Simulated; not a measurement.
## YN, first-principles data

YN:
```
CELL_PARAMETERS angstrom
      0.00000     2.42808     2.42808
      2.42808     0.00000     2.42808
      2.42808     2.42808     0.00000
ATOMIC_POSITIONS crystal
  N  0.00000 0.00000 0.00000
  Y  0.50000 0.50000 0.50000
```

Space group Fm-3m (No. 225), rock salt; conventional cell a = 4.856 Å, b = 4.856 Å, c = 4.856 Å, α = 90.00°, β = 90.00°, γ = 90.00°.

Method: DFT-PBEsol with PAW potentials. Geometry: relaxed at this level of theory. Other levels are named where they apply.

Cell and energy:

| Item | Result |
|---|---|
| Volume per atom | 14.31 Å³ |
| Density | 5.97 g/cm³ |
| Formation energy from the elements (no fitted shifts) | -1.84 eV/atom |

Electronic structure:

| Property | Result |
|---|---|
| Band gap | 0.07 eV (indirect) |
| Valence-band maximum | at Γ |
| Conduction-band minimum | at X (3 equivalent valleys) |
| Smallest direct gap on the standard path | 0.45 eV |
| Electron effective mass | 0.084, 0.084, 1.3 mₑ (principal values) |
| Electron effective mass with spin–orbit coupling | 0.083, 0.083, 1.3 mₑ (principal values) |
| Hole effective mass, band 1 of 3 at the edge | 0.99 along [100], 0.99 along [110], 0.47 along [111] (mₑ) |
| Hole effective mass, band 2 of 3 at the edge | 0.99 along [100], 0.38 along [110], 0.47 along [111] (mₑ) |
| Hole effective mass, band 3 of 3 at the edge | 0.16 along [100], 0.22 along [110], 0.25 along [111] (mₑ) |
| Hole effective mass with spin–orbit coupling, band 1 of 2 at the edge | 1.0 along [100], 0.58 along [110], 0.47 along [111] (mₑ) |
| Hole effective mass with spin–orbit coupling, band 2 of 2 at the edge | 0.23 along [100], 0.27 along [110], 0.30 along [111] (mₑ) |
| HSE06 gap on the PBEsol cell | 1.05 eV |
| Gap with spin–orbit coupling | 0.05 eV |

Mechanics:

| Quantity | Result |
|---|---|
| Bulk modulus (Birch–Murnaghan fit) | 171 GPa |
| Pressure derivative B′ | 4.2 |
| Elastic constants (relaxed ions, GPa) | C11 = 349, C12 = 83.0, C44 = 127 |
| Mechanical stability | stable (all eigenvalues of C positive) |
| Hill bulk and shear moduli | 172 and 129 GPa |
| Young's modulus | 310 GPa |
| Poisson's ratio | 0.20 |
| Debye temperature from the elastic constants | 629 K |

Measured values beside these (the calculation is for a static lattice, so differences also hold thermal and zero-point effects unless the basis says static lattice):

| quantity | measured | PBEsol | basis and source |
|---|---|---|---|
| a (Å) | 4.877 | 4.856 | temperature not stated; as given in G. Soto, M.G. Moreno-Armenta, A. Reyes-Serrato, Computational Materials Science (2007), arXiv:cond-mat/0703568 |
| ΔH_f (eV/atom) | -1.55 | -1.84 | room temperature; 298 K; as given in Rico Friedrich, Stefano Curtarolo, The Journal of Chemical Physics (2024), arXiv:2310.18187 |

Symmetry was held in the PBEsol relaxation. No spin polarisation was allowed. The references are the lowest solids computed at this level, not always the standard phases (solids in place of the gases). Spin–orbit coupling is left out wherever it is not named.

Potentials: the later of the program's two PAW sets.
